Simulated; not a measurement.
# LiNH (quartet): one geometry, many settings at angle Li2–N1–H3 = 120.2°

What do other methods and options give for LiNH (quartet) at this geometry, and how long do they take?

Method: the settings change from run to run; program: unnamed code, Gaussian basis.

24 further runs of the same task are left out: 14 for a known fault of the program, 5 that didn't finish, 5 set aside as unsound or not needed. Runs told in other sessions of the task aren't counted.

## (1) The system

The geometry derives from a PBE0/def2-TZVP stationary point (not a proven minimum). One angle is set to the value named; bond lengths are kept.

3 atoms, charge 0, spin multiplicity 4.

Atoms are counted from 1 here; the program's logs count them from 0.

Bond lengths: N1–Li2 2.110 Å, N1–H3 1.035 Å. Angles: Li2–N1–H3 120.2°.

Coordinates:

```xyz
3
charge 0, multiplicity 4
N    -0.35619    0.00000    0.53703
Li    0.69557    0.00000   -1.29203
H     0.15989    0.00000    1.43453
```

## (2) BCCD(T)/6-31G

Input file in.yaml:

```yaml
crystal:
  periodic: [false, false, false]
  atoms:
    - {symbol: N, position_ang: [-0.356193, 0.000000, 0.537034]}
    - {symbol: Li, position_ang: [0.695566, 0.000000, -1.292032]}
    - {symbol: H, position_ang: [0.159891, 0.000000, 1.434532]}
basis:
  gaussian: {orbitals: 6-31G, point_charges: [{charge: 0.50, position_ang: [5.413, 0.188, 0.789]}]}
magnetization: {spin_polarized: false, initial_magnetization: 3}
hamiltonian: {xc: {name: PBE}}
correlation: {method: bccd_t, electrons: all}
output: {forces: true}
```

The run is started by

```sh
$ dft run in.yaml --threads 1 --pin off --events-out ev --progress --plain --max-ram 2393MiB
```

Output, shortened:

```text
Functional definition: PBE
  name "PBE"
  cite "Perdew, Burke & Ernzerhof, Phys. Rev. Lett. 77, 3865 (1996) doi:10.1103/PhysRevLett.77.3865"
  parent pbe
[...]
290 factors; integrals over basis functions are off by at most 3.0e-4 eV
[...]
mean field -1703.50616392 eV, -62.6026968461 hartree, gradient 1.4e-6 eV, S^2 3.750000; 0 other end points of the search recorded, 0 dependent functions left out
[...]
reference -1697.15790193 eV, -62.3694025210 hartree; 7, 4 occupied and 13, 16 virtual orbitals, 290 factors
second order -1.70475172 eV of doubles, -0.18385599 eV of singles
cycle   1  -2.15275870 eV  change   -2.6e-1 eV  update   4.0e-2
[...]
cycle  13  -2.25905277 eV  change    2.8e-6 eV  update   1.7e-6
perturbative correction -0.02002616 eV, -0.0007359479 hartree
[...]
Total energy: -1699.43698086 eV, -62.4531571269 hartree
Atom 0 at    -0.356193     0.000000     0.537034 Å, force     0.067995    -0.004965    -0.477003 eV/Å
Atom 1 at     0.695566     0.000000    -1.292032 Å, force     0.098359     0.008248    -0.178297 eV/Å
Atom 2 at     0.159891     0.000000     1.434532 Å, force    -0.102886     0.000318     0.738851 eV/Å
Dipole moment:    -0.805369    -0.018622     0.555090 e Å
```

It took 0.78 s on 1 thread of AMD EPYC 9B45, shared host.

From the report: correlation -2.2791 eV; largest double amplitude 0.03.

## (3) BCCD(T) on UHF/STO-3G

Input file in.yaml:

```yaml
crystal:
  periodic: [false, false, false]
  atoms:
    - {symbol: N, position_ang: [-0.356193, 0.000000, 0.537034]}
    - {symbol: Li, position_ang: [0.695566, 0.000000, -1.292032]}
    - {symbol: H, position_ang: [0.159891, 0.000000, 1.434532]}
basis:
  gaussian: {orbitals: STO-3G}
magnetization: {spin_polarized: true, initial_magnetization: 3}
correlation: {method: bccd_t, electrons: outside_noble_gas}
scf: {lower_state_search: off}
```

The command is unchanged.

Output, shortened:

```text
Functional definition: HF
  name "HF"
  cite "Fock, Z. Phys. 61, 126 (1930) doi:10.1007/BF01340294"
  parent pbe
[...]
134 factors; integrals over basis functions are off by at most 1.0e-3 eV
[...]
mean field -1676.12039502 eV, -61.5962884017 hartree, gradient 2.2e-6 eV, S^2 3.764917; 0 other end points of the search recorded, 0 dependent functions left out
2 core orbitals not correlated: weight in the atoms' cores, before any rotation towards them, 1.000 or more for the frozen orbitals, at most 0.000 for the correlated occupied ones
reference -1676.12039502 eV, -61.5962884017 hartree; 5, 2 occupied and 4, 7 virtual orbitals, 134 factors
second order -0.52367380 eV of doubles, -0.00000000 eV of singles
cycle   1  -0.68408675 eV  change   -1.6e-1 eV  update   3.4e-2
[...]
cycle  10  -0.79814238 eV  change   -5.4e-6 eV  update   8.4e-6
perturbative correction -0.00717641 eV, -0.0002637281 hartree
Total energy: -1676.92571381 eV, -61.6258833213 hartree
Checks for a lower state left out: stability, starts, cluster_reference, orbital_swaps, neighbouring_geometries, increment
```

Wall time 0.15 s (1 thread of AMD EPYC 9B45, shared host).

From the report: ⟨S²⟩ of the determinant 3.765 (pure quartet: 3.75); correlation -0.8053 eV; largest double amplitude 0.08.

## (4) MRCISD+Q(7,8)/6-31G

Input file in.yaml:

```yaml
crystal:
  periodic: [false, false, false]
  atoms:
    - {symbol: N, position_ang: [-0.356193, 0.000000, 0.537034]}
    - {symbol: Li, position_ang: [0.695566, 0.000000, -1.292032]}
    - {symbol: H, position_ang: [0.159891, 0.000000, 1.434532]}
basis:
  gaussian: {orbitals: 6-31G}
magnetization: {spin_polarized: false, initial_magnetization: 3}
correlation: {method: fic_mrcisd_q, electrons: valence, active_space: {window: {electrons: 7, orbitals: 8}, states: [{multiplicity: 4, weights: [1, 0.5]}]}}
```

Launched as before.

Output, shortened:

```text
Functional definition: HF
  name "HF"
  cite "Fock, Z. Phys. 61, 126 (1930) doi:10.1007/BF01340294"
  parent pbe
[...]
442 factors; integrals over basis functions are off by at most 1.3e-7 eV
[...]
mean field -1697.17682578 eV, -62.3700979598 hartree, gradient 3.1e-6 eV, S^2 3.750000; 0 other end points of the search recorded, 0 dependent functions left out
reference -1697.17682578 eV, -62.3700979598 hartree; 7, 4 occupied and 13, 16 virtual orbitals, 442 factors
state -1698.30619098 eV, -62.4116013652 hartree
state -1696.69541142 eV, -62.3524063082 hartree
contracted CI cycle   1: correlation 0.00000000 eV, 0.0000000000 hartree, residual 8.01e0 eV
contracted CI cycle   2: correlation -0.91218149 eV, -0.0335220516 hartree, residual 1.56e0 eV
contracted CI cycle   3: correlation -0.94664421 eV, -0.0347885330 hartree, residual 3.47e-1 eV
[...]
state -1698.30619098 eV, -62.4116013652 hartree; corrected -1699.27066862 eV, -62.4470452649 hartree
contracted CI cycle   1: correlation 0.00000000 eV, 0.0000000000 hartree, residual 8.01e0 eV
contracted CI cycle   2: correlation -0.91121923 eV, -0.0334866891 hartree, residual 1.54e0 eV
contracted CI cycle   3: correlation -0.94495321 eV, -0.0347263900 hartree, residual 3.35e-1 eV
contracted CI cycle   4: correlation -0.94663100 eV, -0.0347880476 hartree, residual 7.57e-2 eV
contracted CI cycle   5: correlation -0.94673333 eV, -0.0347918082 hartree, residual 2.42e-2 eV
contracted CI cycle   6: correlation -0.94674566 eV, -0.0347922613 hartree, residual 8.71e-3 eV
contracted CI cycle   7: correlation -0.94674709 eV, -0.0347923137 hartree, residual 2.95e-3 eV
contracted CI cycle   8: correlation -0.94674725 eV, -0.0347923196 hartree, residual 8.62e-4 eV
state -1696.69541142 eV, -62.3524063082 hartree; corrected -1697.65760169 eV, -62.3877661483 hartree
Total energy: -1698.73297964 eV, -62.4272855594 hartree
```

It took 3.2 s on 1 thread of AMD EPYC 9B45, shared host.

From the report: 882 determinants; active occupations (of the averaged states) 1.99, 1.97, 1.00, 1.00, 0.67, 0.33, 0.03, 0.01.

## (5) NEVPT2(5,5)/def2-SVP

Input file in.yaml:

```yaml
crystal:
  periodic: [false, false, false]
  atoms:
    - {symbol: N, position_ang: [-0.356193, 0.000000, 0.537034]}
    - {symbol: Li, position_ang: [0.695566, 0.000000, -1.292032]}
    - {symbol: H, position_ang: [0.159891, 0.000000, 1.434532]}
basis:
  gaussian: {orbitals: def2-SVP}
magnetization: {spin_polarized: false, initial_magnetization: 3}
correlation: {method: sc_nevpt2, electrons: valence, active_space: {window: {electrons: 5, orbitals: 5}, states: [{multiplicity: 4, weights: [0.5, 0.5, 1]}, {multiplicity: 6, weights: [1]}]}}
```

The command is unchanged.

Output, shortened:

```text
Functional definition: HF
  name "HF"
  cite "Fock, Z. Phys. 61, 126 (1930) doi:10.1007/BF01340294"
  parent pbe
[...]
551 factors; integrals over basis functions are off by at most 1.5e-7 eV
[...]
mean field -1696.17874614 eV, -62.3334192093 hartree, gradient 2.2e-6 eV, S^2 3.750000; 0 other end points of the search recorded, 0 dependent functions left out
reference -1696.17874614 eV, -62.3334192093 hartree; 7, 4 occupied and 21, 24 virtual orbitals, 551 factors
state -1696.05341051 eV, -62.3288132100 hartree
state -1692.14494429 eV, -62.1851797255 hartree
state -1691.90132919 eV, -62.1762270359 hartree
state -1696.05341051 eV, -62.3288132100 hartree; corrected -1699.31501228 eV, -62.4486748642 hartree
state -1692.14494429 eV, -62.1851797255 hartree; corrected -1695.49794412 eV, -62.3084001965 hartree
state -1691.90132919 eV, -62.1762270359 hartree; corrected -1695.18666735 eV, -62.2969609861 hartree
[...]
state -1695.97925127 eV, -62.3260879080 hartree; corrected -1699.22189355 eV, -62.4452528142 hartree
state -1692.13371603 eV, -62.1847670946 hartree; corrected -1695.76643499 eV, -62.3182670542 hartree
state -1692.11270049 eV, -62.1839947878 hartree; corrected -1695.64108681 eV, -62.3136605936 hartree
state -1686.00464231 eV, -61.9595277899 hartree
state -1686.00464231 eV, -61.9595277899 hartree; corrected -1689.10451776 eV, -62.0734461113 hartree
state -1695.97925127 eV, -62.3260879080 hartree; corrected -1699.22189355 eV, -62.4452528142 hartree
state -1692.13371603 eV, -62.1847670946 hartree; corrected -1695.76643499 eV, -62.3182670542 hartree
state -1692.11270049 eV, -62.1839947878 hartree; corrected -1695.64108681 eV, -62.3136605936 hartree
state -1686.00464231 eV, -61.9595277899 hartree; corrected -1689.10451776 eV, -62.0734461113 hartree
WARN: the results are in doubt because another end's mean lies 0.051 eV lower, and its corrected mean 0.140 eV higher
Total energy: -1694.07992295 eV, -62.2562888797 hartree
In doubt: another end's mean lies 0.051 eV lower, and its corrected mean 0.140 eV higher
```

It took 0.3 s on 1 thread of AMD EPYC 9B45, shared host.

From the report: 17 determinants; active occupations (of the averaged states) 1.40, 1.26, 1.00, 0.76, 0.57. Mind the lines of doubt at the end of the log.

## (6) CISD/pcseg-2

Input file in.yaml:

```yaml
crystal:
  periodic: [false, false, false]
  atoms:
    - {symbol: N, position_ang: [-0.356193, 0.000000, 0.537034]}
    - {symbol: Li, position_ang: [0.695566, 0.000000, -1.292032]}
    - {symbol: H, position_ang: [0.159891, 0.000000, 1.434532]}
basis:
  gaussian: {orbitals: pcseg-2}
magnetization: {spin_polarized: false, initial_magnetization: 3}
correlation: {active_space: {ras: {orbitals: [2, 3, 52], electrons: 7, max_holes: 2, max_particles: 2}, fixed_orbitals: true}}
output: {forces: true}
```

Launched as before.

Output, shortened:

```text
Functional definition: HF
  name "HF"
  cite "Fock, Z. Phys. 61, 126 (1930) doi:10.1007/BF01340294"
  parent pbe
[...]
417 factors; integrals over basis functions are off by at most 8.8e-4 eV
[...]
mean field -1698.03616689 eV, -62.4016781629 hartree, gradient 2.2e-6 eV, S^2 3.750000; 0 other end points of the search recorded, 0 dependent functions left out
reference -1698.03616689 eV, -62.4016781629 hartree; 7, 4 occupied and 52, 55 virtual orbitals, 417 factors
state -1702.35713683 eV, -62.5604708794 hartree
[...]
Total energy: -1702.35713683 eV, -62.5604708794 hartree
Atom 0 at    -0.356193     0.000000     0.537034 Å, force     0.426521     0.000000     0.204271 eV/Å
Atom 1 at     0.695566     0.000000    -1.292032 Å, force    -0.053411    -0.000000    -0.245953 eV/Å
Atom 2 at     0.159891     0.000000     1.434532 Å, force    -0.373109    -0.000000     0.041682 eV/Å
Dipole moment:    -0.419233     0.000000     0.810456 e Å
```

Wall time 6.5 s (1 thread of AMD EPYC 9B45, shared host); peak memory 0.49 GiB.

From the report: 77,671 determinants.

## (7) All runs side by side

 † marks a result that the program doubts.

```tsv
level	correlated	functions	energy (eV)	time
BCCD(T)/6-31G (beside a point charge, on PBE orbitals)	all	20	-1699.4370	0.78 s
BCCD(T) on UHF/STO-3G	outside noble gas	11	-1676.9257	0.15 s
MRCISD+Q(7,8)/6-31G (mean of several states)	valence	20	-1698.7330	3.2 s
NEVPT2(5,5)/def2-SVP (mean of several states) †	valence	28	-1694.0799	0.3 s
CISD/pcseg-2	outside noble gas	59	-1702.3571	6.5 s
```

## (8) Outcome

```
quantity                          value
    runs                              5
quickest  BCCD(T) on UHF/STO-3G, 0.15 s
 slowest            CISD/pcseg-2, 6.5 s
```

Total energies in different bases, with other cores or another treatment of relativity can't be set against each other. CISD/pcseg-2 took 44 times as long as BCCD(T) on UHF/STO-3G; the jobs differ in more than the method.
